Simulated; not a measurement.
According to the unnamed program at the PBE level (PAW), SnTe in the rock salt structure (Fm-3m) relaxes to a = 6.409 Å. Te has 6 nearest neighbours from 3.20 Å (octahedral); Sn has 6 nearest neighbours from 3.20 Å (octahedral). Against the elements it lies at -0.29 eV/atom, with no fitted shifts.

The Kohn–Sham gap is 0.05 eV (direct). The valence maximum lies at L and the conduction minimum at L (4 equivalent valleys). HSE06 on the same cell gives 0.30 eV. Gap from PBE with spin–orbit coupling: 0.11 eV (the band order may be inverted).

An equation-of-state fit gives a bulk modulus of 40.2 GPa. The relaxed-ion elastic constants in GPa are C11 = 116, C12 = 4.0, C44 = 16.6. The elastic constants imply a Debye temperature near 217 K. The phonon dispersion is unstable, down to 69i cm⁻¹. Bader charges are Te -0.66, Sn +0.66 e.

Measured, for comparison: gap (eV) 0.30 [bulk gap, ARPES or transport; 0 K or low temperature; 4 K; as given in Yoichi Ando, Journal of the Physical Society of Japan (2013), arXiv:1304.5693] against 0.05 (0.11 with spin–orbit coupling); HSE06 0.30; a (Å) 6.316 [room temperature; as given in Ayanesh Maiti, Ankita Singh, Kartik K. Iyer et al., Applied Physics Letters (2022), arXiv:2109.01420] against 6.409; B₀ (GPa) 37.8 [temperature not stated; as given in Cormac Toher, Corey Oses, Jose J. Plata et al., Physical Review Materials (2017), arXiv:1611.05714] against 40.2. The calculation is for a static lattice.

The cell was relaxed with PBE under the symmetry of its start. The references are the lowest solids computed at this level, not always the standard phases. Scalar-relativistic: spin–orbit coupling is off unless named, which matters more the heavier the elements.

Potentials: the later of the program's two PAW sets.
